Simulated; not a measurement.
System: rutile PbO2. Method: PBE-D4 (plane waves, PAW).

Settings: plane-wave cutoff 520 eV, 12×12×16 k mesh (along the axes of the cell as run), Fermi–Dirac smearing 0.05 eV, scalar-relativistic PAW data made under PBE.

Computed at the level's own relaxed cell.

Task: Give the computed equilibrium lattice constant a, bulk modulus B0, pressure derivative B′ of the bulk modulus and equilibrium volume per atom.

Result: 
* **equilibrium lattice constant a**: 5.021 Å
* **bulk modulus B0**: 118 GPa
* **pressure derivative B′ of the bulk modulus**: 5.9
* **equilibrium volume per atom**: 14.46 Å³/atom

Measured, for comparison: lattice constant a 4.958 Å (room temperature, not corrected to a static lattice, our sources range from 4.950 to 4.958; as tabulated in Hiroi (2015), arXiv:1503.02262). Computed (rounded) less measured: lattice constant a +1.3 % (+1.3 % to +1.4 % over the range).

Note: the bulk modulus comes from volumes at which shape and atoms were relaxed.

Spin–orbit coupling is not included.

Computing time: about 40 core-minutes (a rough figure).
